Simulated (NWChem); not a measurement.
# TDA-PBE0/def2-SVP run of C6H6 (fulvene)

Wanted: the excited states of C6H6 (fulvene). 

The results are computed with NWChem 7.3.0.

1 further run of the same task is left out (set aside as unsound or not needed).

**1. Starting point**

C6H6 has 12 atoms, charge 0, and is taken as a singlet. SMILES: `C=C1C=CC=C1`. Geometry: relaxed at PBE0-D4/def2-TZVP.

Bond lengths: C1–C2 1.336 Å, C2–C3 1.465 Å, C3–C4 1.346 Å, C4–C5 1.466 Å, C2–C6 1.465 Å, C5–C6 1.346 Å, C1–H7 1.084 Å, C1–H8 1.084 Å, C3–H9 1.081 Å, C4–H10 1.082 Å, C5–H11 1.082 Å, C6–H12 1.081 Å. Some angles: C1–C2–C3 126.8°, C1–C2–C6 126.8°, C3–C2–C6 106.3°, C2–C3–C4 107.8°, C3–C4–C5 109.0°, C4–C5–C6 109.0°, C2–C6–C5 107.8°, C2–C1–H7 121.3°, C2–C1–H8 121.3°, C2–C3–H9 124.6°.

**2. The excited states at TDA-PBE0/def2-SVP**

Input file c6h6.nw:

```
start c6h6
memory stack 880 mb heap 220 mb global 1100 mb

geometry units angstroms noautosym nocenter noautoz
C     -0.818100    -1.597600     0.906600
C     -0.269900    -0.537800     0.305500
C      0.652900     0.430400     0.902600
C      0.964800     1.337500    -0.041700
C      0.261500     0.997400    -1.282700
C     -0.471600    -0.113400    -1.081700
H     -1.493400    -2.259800     0.376500
H     -0.605400    -1.830200     1.944100
H      1.002400     0.394600     1.924400
H      1.624900     2.186300     0.076600
H      0.333200     1.561600    -2.202900
H     -1.104400    -0.624200    -1.793300
end

basis spherical bse
* library def2-SVP
end

dft
xc pbe0
grid coarse
convergence energy 1e-08
maxiter 100
mulliken
noprint "final vectors analysis"
end

tddft
cis
nroots 4
notriplet
end

task tddft energy
```

Run with:

```
$ nwchem c6h6.nw > c6h6.out
```

**Question.** What will come out? Wanted: ground-state or mean-field energy; dipole moment; lowest singlet excitation energy.

**Answer.** As computed:

At TDA-PBE0/def2-SVP:

| quantity | value |
| --- | --- |
| ground-state or mean-field energy | -231.74253 Eh |
| dipole moment (of the density that the program reports) | 0.66 D |
| lowest singlet excitation energy | 3.59 eV |

What this shows: The brightest of the 4 transitions from the ground state lies at 5.92 eV (210 nm, f = 0.465); the lowest, at 3.59 eV, has f = 0.017. Experiment gives 0.42 D for the dipole moment (NIST CCCBDB), so the computed value is 0.24 D (58 %) too high.

**Sources of the measured values.**

NIST CCCBDB quotes, for the gas: dipole moment 0.42 D.

The NWChem run behind this (12 atoms in its input) took 42 s of wall time on one thread of AMD EPYC 9R45 (Zen 5). The host was shared with other jobs, which can slow a run.
